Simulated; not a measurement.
# Al2H+ (singlet): correlated methods under varied settings

What do other methods and options give for Al2H+ (singlet) at this geometry, and how long do they take?

Method: the settings change from run to run; program: unnamed code, Gaussian basis.

22 further runs of the same task are left out: 10 that didn't finish, 12 set aside as unsound or not needed.

## 1. What is computed

The geometry is a PBE0/def2-TZVP stationary point (not a proven minimum) of the parent state, kept for this charge and spin.

3 atoms, charge 1, spin multiplicity 1.

Atoms are counted from 1 here; the program's logs count them from 0.

Bond lengths: Al1–Al2 2.677 Å, Al1–H3 1.619 Å. Angles: Al2–Al1–H3 180.0°.

## 2. HF/STO-3G

Input file in.yaml:

```yaml
crystal:
  periodic: [false, false, false]
  atoms:
    - {symbol: Al, position_ang: [0.000000, 0.000000, 0.352569]}
    - {symbol: Al, position_ang: [0.000000, 0.000000, -2.324369]}
    - {symbol: H, position_ang: [0.000000, 0.000000, 1.971799]}
basis:
  gaussian: {orbitals: STO-3G}
total_charge: 1
magnetization: {spin_polarized: false}
hamiltonian: {xc: hf}
output: {orbitals: {seedname: orbitals}}
```

Run with:

```
$ dft run in.yaml --threads 1 --pin off --events-out ev --progress --plain --max-ram 2393MiB
```

Log:

```text
Functional definition: HF
  name "HF"
  cite "Fock, Z. Phys. 61, 126 (1930) doi:10.1007/BF01340294"
  parent pbe
  exchange = exact_x
  correlation = 0
194 factors; integrals over basis functions are off by at most 1.5e-4 eV
mean field evaluation 1: about -13017.5908 eV, gradient 1.3e1 eV
mean field evaluation 2: about -13017.5958 eV, gradient 1.2e1 eV
mean field evaluation 4: about -13018.8093 eV, gradient 6.2e-1 eV
mean field evaluation 8: about -13018.8109 eV, gradient 2.2e-5 eV
mean field -13018.81085597 eV, -478.4324744899 hartree, gradient 2.2e-5 eV, S^2 0.000000; 0 other end points of the search recorded, 0 dependent functions left out
reference -13018.81085597 eV, -478.4324744899 hartree; 13, 13 occupied and 6, 6 virtual orbitals, 194 factors
Total energy: -13018.81085597 eV, -478.4324744899 hartree
```

Wall time 0.09 s (1 thread of Intel Xeon Platinum 8375C at 2.90GHz, shared host).

## 3. NEVPT4(SD)(2,2)/6-31G

Input file in.yaml:

```yaml
crystal:
  periodic: [false, false, false]
  atoms:
    - {symbol: Al, position_ang: [0.000000, 0.000000, 0.352569]}
    - {symbol: Al, position_ang: [0.000000, 0.000000, -2.324369]}
    - {symbol: H, position_ang: [0.000000, 0.000000, 1.971799]}
basis:
  gaussian: {orbitals: 6-31G}
total_charge: 1
hamiltonian: {pseudopotentials: {relativity: scalar}}
correlation: {method: fic_nevpt4_sd, electrons: valence, active_space: {window: {electrons: 2, orbitals: 2}, states: [{multiplicity: 1, weights: [0.5, 1, 0.5]}]}}
```

The command is unchanged.

Log (excerpt; [...] marks lines left out):

```text
Functional definition: HF
  name "HF"
  cite "Fock, Z. Phys. 61, 126 (1930) doi:10.1007/BF01340294"
  parent pbe
[...]
539 factors; integrals over basis functions are off by at most 1.4e-7 eV
[...]
mean field -13194.44995477 eV, -484.8870923184 hartree, gradient 1.0e-6 eV, S^2 0.000000; 0 other end points of the search recorded, 0 dependent functions left out; unrestricted orbitals would lower it
reference -13194.44995477 eV, -484.8870923184 hartree; 13, 13 occupied and 15, 15 virtual orbitals, 539 factors
state -13194.44528130 eV, -484.8869205715 hartree
state -13192.13243894 eV, -484.8019251824 hartree
state -13189.50917419 eV, -484.7055219809 hartree
state -13194.44528130 eV, -484.8869205715 hartree; corrected -13196.49251640 eV, -484.9621550737 hartree
state -13192.13243894 eV, -484.8019251824 hartree; corrected -13194.25177251 eV, -484.8798092548 hartree
state -13189.50917419 eV, -484.7055219809 hartree; corrected -13192.10929725 eV, -484.8010747411 hartree
Total energy: -13194.27633967 eV, -484.8807120811 hartree
Relativity: scalar
```

Run time: 0.93 s. Hardware: 1 thread of Intel Xeon Platinum 8375C at 2.90GHz, shared host.

From the report: 2 determinants; active occupations (of the averaged states) 1.00, 1.00.

## 4. CCSD on RHF/6-31G

Input file in.yaml:

```yaml
crystal:
  periodic: [false, false, false]
  atoms:
    - {symbol: Al, position_ang: [0.000000, 0.000000, 0.352569]}
    - {symbol: Al, position_ang: [0.000000, 0.000000, -2.324369]}
    - {symbol: H, position_ang: [0.000000, 0.000000, 1.971799]}
basis:
  gaussian: {orbitals: 6-31G}
total_charge: 1
magnetization: {spin_polarized: false}
correlation: {method: ccsd, electrons: all}
```

Launched as before.

Log (excerpt; [...] marks lines left out):

```text
Functional definition: HF
  name "HF"
  cite "Fock, Z. Phys. 61, 126 (1930) doi:10.1007/BF01340294"
  parent pbe
[...]
308 factors; integrals over basis functions are off by at most 1.4e-4 eV
[...]
mean field -13172.85824970 eV, -484.0936117926 hartree, gradient 2.8e-6 eV, S^2 0.000000; 0 other end points of the search recorded, 0 dependent functions left out; unrestricted orbitals would lower it
reference -13172.85824970 eV, -484.0936117926 hartree; 13, 13 occupied and 15, 15 virtual orbitals, 308 factors
second order -1.55081673 eV of doubles, -0.00000000 eV of singles
cycle   1  -1.99498955 eV  change   -4.4e-1 eV  update   8.3e-2
[...]
cycle  10  -2.31426770 eV  change    3.5e-6 eV  update   1.1e-5
Total energy: -13175.17251740 eV, -484.1786595619 hartree
```

Run time: 0.6 s. Hardware: 1 thread of Intel Xeon Platinum 8375C at 2.90GHz, shared host.

From the report: correlation -2.3143 eV; T1 0.009; largest double amplitude 0.10.

## 5. CCSD(T) on UHF/6-31G

in.yaml, as its differences from that of step 4:

```diff
@@ -9,3 +9,4 @@
 total_charge: 1
-magnetization: {spin_polarized: false}
-correlation: {method: ccsd, electrons: all}
+magnetization: {spin_polarized: true, initial_magnetization: 0}
+correlation: {method: ccsd_t, electrons: valence}
+accuracy: high
```

The command is unchanged.

Log (excerpt; [...] marks lines left out):

```text
Functional definition: HF
  name "HF"
  cite "Fock, Z. Phys. 61, 126 (1930) doi:10.1007/BF01340294"
  parent pbe
[...]
565 factors; integrals over basis functions are off by at most 3.8e-9 eV
[...]
mean field -13172.87826560 eV, -484.0943473634 hartree, gradient 4.1e-8 eV, S^2 0.224067; 6 other end points of the search recorded, 0 dependent functions left out
determinant -13172.87826560 eV, -484.0943473634 hartree, with singles and doubles -13174.97497380 eV, -484.1713999685 hartree
determinant -13171.42034231 eV, -484.0407696706 hartree, with singles and doubles -13173.35712405 eV, -484.1119450867 hartree
determinant -13172.85827121 eV, -484.0936125831 hartree, with singles and doubles -13174.99393562 eV, -484.1720968025 hartree
determinant -13172.87826560 eV, -484.0943473634 hartree, with singles and doubles -13174.99814285 eV, -484.1722514151 hartree
determinant -13172.85827121 eV, -484.0936125831 hartree, with singles and doubles -13175.00085753 eV, -484.1723511781 hartree
10 core orbitals not correlated: weight in the atoms' cores, before any rotation towards them, 1.000 or more for the frozen orbitals, at most 0.000 for the correlated occupied ones
reference -13172.85827121 eV, -484.0936125831 hartree; 3, 3 occupied and 15, 15 virtual orbitals, 565 factors
second order -1.36487133 eV of doubles, -0.00000000 eV of singles
cycle   1  -2.14258534 eV  change    9.8e-7 eV  update   2.0e-6
[...]
cycle  14  -2.14258316 eV  change  -2.7e-11 eV  update  4.7e-10
perturbative correction -0.02572569 eV, -0.0009454018 hartree
Total energy: -13175.02658007 eV, -484.1732964639 hartree
```

Run time: 1.7 s. Hardware: 1 thread of Intel Xeon Platinum 8375C at 2.90GHz, shared host.

From the report: ⟨S²⟩ of the determinant 0.000 (pure singlet: 0.00); correlation -2.1683 eV; T1 0.018; largest double amplitude 0.10.

## 6. MRCISD+Q(6,5)/6-31G*

Input file in.yaml:

```yaml
crystal:
  periodic: [false, false, false]
  atoms:
    - {symbol: Al, position_ang: [0.000000, 0.000000, 0.352569]}
    - {symbol: Al, position_ang: [0.000000, 0.000000, -2.324369]}
    - {symbol: H, position_ang: [0.000000, 0.000000, 1.971799]}
basis:
  gaussian: {orbitals: "6-31G*"}
total_charge: 1
correlation: {method: fic_mrcisd_q, electrons: valence, active_space: {window: {electrons: 6, orbitals: 5}, states: [{multiplicity: 1, weights: [1, 1]}, {multiplicity: 3, weights: [1]}], root: 0}}
```

Same command.

Log:

```text
Functional definition: HF
  name "HF"
  cite "Fock, Z. Phys. 61, 126 (1930) doi:10.1007/BF01340294"
  parent pbe
  exchange = exact_x
  correlation = 0
639 factors; integrals over basis functions are off by at most 1.5e-7 eV
mean field evaluation 1: about -13172.6701 eV, gradient 8.4e0 eV
mean field evaluation 2: about -13172.6730 eV, gradient 8.4e0 eV
mean field evaluation 4: about -13173.2943 eV, gradient 7.6e-1 eV
mean field evaluation 8: about -13173.3011 eV, gradient 3.1e-4 eV
mean field -13173.30111119 eV, -484.1098866519 hartree, gradient 2.5e-6 eV, S^2 0.000000; 0 other end points of the search recorded, 0 dependent functions left out; unrestricted orbitals would lower it
reference -13173.30111119 eV, -484.1098866519 hartree; 13, 13 occupied and 27, 27 virtual orbitals, 639 factors
state -13173.76604816 eV, -484.1269727706 hartree
state -13171.65990723 eV, -484.0495735188 hartree
contracted CI cycle   1: correlation 0.00000000 eV, 0.0000000000 hartree, residual 8.29e0 eV
contracted CI cycle   2: correlation -2.09161166 eV, -0.0768653106 hartree, residual 2.46e0 eV
contracted CI cycle   3: correlation -2.26280143 eV, -0.0831564189 hartree, residual 9.30e-1 eV
contracted CI cycle   4: correlation -2.28733162 eV, -0.0840578866 hartree, residual 4.38e-1 eV
contracted CI cycle   5: correlation -2.29215244 eV, -0.0842350484 hartree, residual 1.89e-1 eV
contracted CI cycle   6: correlation -2.29330569 eV, -0.0842774295 hartree, residual 9.87e-2 eV
contracted CI cycle   7: correlation -2.29363691 eV, -0.0842896016 hartree, residual 5.15e-2 eV
contracted CI cycle   8: correlation -2.29372373 eV, -0.0842927924 hartree, residual 2.49e-2 eV
contracted CI cycle   9: correlation -2.29374176 eV, -0.0842934548 hartree, residual 1.14e-2 eV
contracted CI cycle  10: correlation -2.29374538 eV, -0.0842935879 hartree, residual 4.75e-3 eV
contracted CI cycle  11: correlation -2.29374597 eV, -0.0842936098 hartree, residual 1.79e-3 eV
contracted CI cycle  12: correlation -2.29374606 eV, -0.0842936129 hartree, residual 6.97e-4 eV
state -13173.76604816 eV, -484.1269727706 hartree; corrected -13176.29313005 eV, -484.2198413171 hartree
contracted CI cycle   1: correlation 0.00000000 eV, 0.0000000000 hartree, residual 8.03e0 eV
contracted CI cycle   2: correlation -2.05775671 eV, -0.0756211644 hartree, residual 2.19e0 eV
contracted CI cycle   3: correlation -2.21099046 eV, -0.0812524006 hartree, residual 7.78e-1 eV
contracted CI cycle   4: correlation -2.23280684 eV, -0.0820541380 hartree, residual 3.43e-1 eV
contracted CI cycle   5: correlation -2.23625004 eV, -0.0821806731 hartree, residual 1.54e-1 eV
contracted CI cycle   6: correlation -2.23687682 eV, -0.0822037070 hartree, residual 6.46e-2 eV
contracted CI cycle   7: correlation -2.23698453 eV, -0.0822076651 hartree, residual 2.38e-2 eV
contracted CI cycle   8: correlation -2.23700048 eV, -0.0822082514 hartree, residual 8.95e-3 eV
contracted CI cycle   9: correlation -2.23700261 eV, -0.0822083297 hartree, residual 3.41e-3 eV
contracted CI cycle  10: correlation -2.23700290 eV, -0.0822083404 hartree, residual 1.41e-3 eV
contracted CI cycle  11: correlation -2.23700295 eV, -0.0822083422 hartree, residual 5.35e-4 eV
contracted CI cycle  12: correlation -2.23700296 eV, -0.0822083425 hartree, residual 2.02e-4 eV
state -13171.65990723 eV, -484.0495735188 hartree; corrected -13174.13915836 eV, -484.1406843176 hartree
state -13172.63012502 eV, -484.0852283651 hartree
contracted CI cycle   1: correlation 0.00000000 eV, 0.0000000000 hartree, residual 7.75e0 eV
contracted CI cycle   2: correlation -1.90928850 eV, -0.0701650583 hartree, residual 1.97e0 eV
contracted CI cycle   3: correlation -2.03230897 eV, -0.0746859770 hartree, residual 6.46e-1 eV
contracted CI cycle   4: correlation -2.04498335 eV, -0.0751517519 hartree, residual 2.61e-1 eV
contracted CI cycle   5: correlation -2.04670518 eV, -0.0752150279 hartree, residual 1.09e-1 eV
contracted CI cycle   6: correlation -2.04700007 eV, -0.0752258649 hartree, residual 4.14e-2 eV
contracted CI cycle   7: correlation -2.04704676 eV, -0.0752275809 hartree, residual 1.46e-2 eV
contracted CI cycle   8: correlation -2.04705298 eV, -0.0752278093 hartree, residual 5.63e-3 eV
contracted CI cycle   9: correlation -2.04705382 eV, -0.0752278403 hartree, residual 2.22e-3 eV
contracted CI cycle  10: correlation -2.04705394 eV, -0.0752278448 hartree, residual 9.10e-4 eV
state -13172.63012502 eV, -484.0852283651 hartree; corrected -13174.86667246 eV, -484.1674199676 hartree
state -13173.75330368 eV, -484.1265044194 hartree
state -13171.61281076 eV, -484.0478427556 hartree
contracted CI cycle   1: correlation 0.00000000 eV, 0.0000000000 hartree, residual 8.69e0 eV
contracted CI cycle   2: correlation -2.11400317 eV, -0.0776881835 hartree, residual 2.23e0 eV
contracted CI cycle   3: correlation -2.27766509 eV, -0.0837026482 hartree, residual 8.00e-1 eV
contracted CI cycle   4: correlation -2.29969260 eV, -0.0845121442 hartree, residual 2.99e-1 eV
contracted CI cycle   5: correlation -2.30277741 eV, -0.0846255088 hartree, residual 1.24e-1 eV
contracted CI cycle   6: correlation -2.30340148 eV, -0.0846484429 hartree, residual 6.02e-2 eV
contracted CI cycle   7: correlation -2.30354527 eV, -0.0846537273 hartree, residual 3.00e-2 eV
contracted CI cycle   8: correlation -2.30357795 eV, -0.0846549282 hartree, residual 1.27e-2 eV
contracted CI cycle   9: correlation -2.30358330 eV, -0.0846551247 hartree, residual 4.80e-3 eV
contracted CI cycle  10: correlation -2.30358402 eV, -0.0846551512 hartree, residual 1.66e-3 eV
contracted CI cycle  11: correlation -2.30358411 eV, -0.0846551545 hartree, residual 6.19e-4 eV
state -13173.75330368 eV, -484.1265044194 hartree; corrected -13176.27946899 eV, -484.2193392825 hartree
contracted CI cycle   1: correlation 0.00000000 eV, 0.0000000000 hartree, residual 8.44e0 eV
contracted CI cycle   2: correlation -2.04675608 eV, -0.0752168985 hartree, residual 2.18e0 eV
contracted CI cycle   3: correlation -2.19764860 eV, -0.0807620966 hartree, residual 6.91e-1 eV
contracted CI cycle   4: correlation -2.21283805 eV, -0.0813202985 hartree, residual 2.28e-1 eV
contracted CI cycle   5: correlation -2.21449816 eV, -0.0813813062 hartree, residual 7.87e-2 eV
contracted CI cycle   6: correlation -2.21470906 eV, -0.0813890567 hartree, residual 2.99e-2 eV
contracted CI cycle   7: correlation -2.21474410 eV, -0.0813903443 hartree, residual 1.37e-2 eV
contracted CI cycle   8: correlation -2.21475278 eV, -0.0813906635 hartree, residual 7.64e-3 eV
contracted CI cycle   9: correlation -2.21475583 eV, -0.0813907756 hartree, residual 4.83e-3 eV
contracted CI cycle  10: correlation -2.21475690 eV, -0.0813908148 hartree, residual 2.57e-3 eV
contracted CI cycle  11: correlation -2.21475716 eV, -0.0813908244 hartree, residual 1.19e-3 eV
state -13171.61281076 eV, -484.0478427556 hartree; corrected -13174.02964974 eV, -484.1366599499 hartree
state -13172.55395988 eV, -484.0824293479 hartree
contracted CI cycle   1: correlation 0.00000000 eV, 0.0000000000 hartree, residual 8.21e0 eV
contracted CI cycle   2: correlation -1.95127315 eV, -0.0717079655 hartree, residual 2.01e0 eV
contracted CI cycle   3: correlation -2.07975539 eV, -0.0764296009 hartree, residual 6.20e-1 eV
contracted CI cycle   4: correlation -2.09211058 eV, -0.0768836459 hartree, residual 1.91e-1 eV
contracted CI cycle   5: correlation -2.09325418 eV, -0.0769256723 hartree, residual 6.13e-2 eV
contracted CI cycle   6: correlation -2.09337184 eV, -0.0769299962 hartree, residual 2.09e-2 eV
contracted CI cycle   7: correlation -2.09338542 eV, -0.0769304951 hartree, residual 7.20e-3 eV
contracted CI cycle   8: correlation -2.09338713 eV, -0.0769305579 hartree, residual 2.51e-3 eV
contracted CI cycle   9: correlation -2.09338735 eV, -0.0769305663 hartree, residual 9.88e-4 eV
contracted CI cycle  10: correlation -2.09338739 eV, -0.0769305677 hartree, residual 3.92e-4 eV
state -13172.55395988 eV, -484.0824293479 hartree; corrected -13174.83464931 eV, -484.1662431383 hartree
state -13173.76604816 eV, -484.1269727706 hartree; corrected -13176.29313005 eV, -484.2198413171 hartree
state -13171.65990723 eV, -484.0495735188 hartree; corrected -13174.13915836 eV, -484.1406843176 hartree
state -13172.63012502 eV, -484.0852283651 hartree; corrected -13174.86667246 eV, -484.1674199676 hartree
1 active orbitals were swapped for others, from the solution at -13172.64001739 eV, -484.0855919031 hartree to that at -13172.68535128 eV, -484.0872578928 hartree; typed "places" are swapped only where nearly empty or full, and so, without "given_window_search", are "orbital_numbers", "shells" and a window whose orbitals a file names under [Active]
Total energy: -13176.29313005 eV, -484.2198413171 hartree
```

It took 4.6 s on 1 thread of Intel Xeon Platinum 8375C at 2.90GHz, shared host.

From the report: 52 determinants; active occupations (of the averaged states) 2.00, 1.97, 1.33, 0.67, 0.04.

## 7. CCSDT on UHF/cc-pVDZ

Input file in.yaml:

```yaml
crystal:
  periodic: [false, false, false]
  atoms:
    - {symbol: Al, position_ang: [0.000000, 0.000000, 0.352569]}
    - {symbol: Al, position_ang: [0.000000, 0.000000, -2.324369]}
    - {symbol: H, position_ang: [0.000000, 0.000000, 1.971799]}
basis:
  gaussian: {orbitals: cc-pVDZ}
total_charge: 1
magnetization: {spin_polarized: true, initial_magnetization: 0}
correlation: {method: ccsdt, electrons: outside_noble_gas}
scf: {lower_state_search: light}
```

The command is unchanged.

Log (excerpt; [...] marks lines left out):

```text
Functional definition: HF
  name "HF"
  cite "Fock, Z. Phys. 61, 126 (1930) doi:10.1007/BF01340294"
  parent pbe
[...]
742 factors; integrals over basis functions are off by at most 1.8e-7 eV
[...]
mean field -13174.16017188 eV, -484.1414565501 hartree, gradient 7.6e-7 eV, S^2 0.355758; 9 other end points of the search recorded, 0 dependent functions left out
determinant -13174.16017188 eV, -484.1414565501 hartree, with singles and doubles -13177.23015376 eV, -484.2542763032 hartree
determinant -13172.88987528 eV, -484.0947740110 hartree, with singles and doubles -13175.60941513 eV, -484.1947152573 hartree
determinant -13174.11392449 eV, -484.1397569898 hartree, with singles and doubles -13177.24724493 eV, -484.2549043921 hartree
determinant -13174.16017188 eV, -484.1414565501 hartree, with singles and doubles -13177.23936693 eV, -484.2546148812 hartree
determinant -13174.11392449 eV, -484.1397569898 hartree, with singles and doubles -13177.24673871 eV, -484.2548857889 hartree
10 core orbitals not correlated: weight in the atoms' cores, before any rotation towards them, 1.000 or more for the frozen orbitals, at most 0.000 for the correlated occupied ones
reference -13174.11392449 eV, -484.1397569898 hartree; 3, 3 occupied and 28, 28 virtual orbitals, 742 factors
second order -2.24224384 eV of doubles, -0.00000000 eV of singles
cycle   1  -2.81648144 eV  change   -5.7e-1 eV  update   8.6e-2
[...]
cycle  16  -3.22210850 eV  change    5.1e-7 eV  update   2.4e-7
Total energy: -13177.33603299 eV, -484.2581672933 hartree
```

It took 4.7 s on 1 thread of Intel Xeon Platinum 8375C at 2.90GHz, shared host.

From the report: ⟨S²⟩ of the determinant 0.000 (pure singlet: 0.00); correlation -3.2221 eV; T1 0.016; largest double amplitude 0.10.

## 8. All runs side by side

Where basis and cores are those of an earlier FCI/6-31G run (-13175.0421 eV), and the state is the same kind, the miss against it is given.

| level | correlated | functions | energy (eV) | from FCI (meV) | time |
| --- | --- | --- | --- | --- | --- |
| HF/STO-3G |  | 19 | -13018.8109 |  | 0.09 s |
| NEVPT4(SD)(2,2)/6-31G (mean of several states, relativity set) | valence | 28 | -13194.2763 |  | 0.93 s |
| CCSD on RHF/6-31G | all | 28 | -13175.1725 |  | 0.6 s |
| CCSD(T) on UHF/6-31G | valence | 28 | -13175.0266 | 15.6 | 1.7 s |
| MRCISD+Q(6,5)/6-31G* (lowest root of an average) | valence | 40 | -13176.2931 |  | 4.6 s |
| CCSDT on UHF/cc-pVDZ | outside noble gas | 41 | -13177.3360 |  | 4.7 s |

## 9. Outcome

| quantity | value |
| --- | --- |
| runs | 6 |
| quickest | HF/STO-3G, 0.09 s |
| slowest | CCSDT on UHF/cc-pVDZ, 4.7 s |

In words: Total energies in different bases, with other cores or another treatment of relativity can't be set against each other. CCSDT on UHF/cc-pVDZ took 52 times as long as HF/STO-3G; the jobs differ in more than the method.
